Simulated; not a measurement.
According to plane-wave PAW PBE, ZrS₃ in the monoclinic phase (P2_1/m; Zr on 2e, S on 2e, S on 2e, S on 2e) relaxes to a = 5.194 Å, b = 3.650 Å, c = 9.903 Å, β = 95.3°. Against the elements it lies at -119 kJ/mol of atoms, with no fitted shifts.

It is gapped at this level: 1.14 eV (indirect).

Measured, for comparison: gap (eV) 1.91 [measured, cited; temperature not stated; phase assumed; as given in Joshua O Island, Aday J Molina-Mendoza, Mariam Barawi et al., 2D Materials (2017), arXiv:1702.01865] against 1.14 (no spin–orbit coupling). The calculation is for a static lattice.

The first step of the workflow began from a Materials Project structure, measured or hypothetical; the Crystallography Open Database copy checked does not list it. Its standing as an ambient phase is unchecked. Symmetry was held in the PBE relaxation; its stability against distortions is not shown here. No spin polarisation was allowed. A crystal of weakly bound layers computed without a dispersion correction: the cell and the soft elastic constants depend strongly on that. The references are the lowest solids computed at this level, not always the standard phases. Scalar-relativistic: spin–orbit coupling is off unless named, which matters more the heavier the elements.

Potentials: the earlier of the program's two PAW sets.
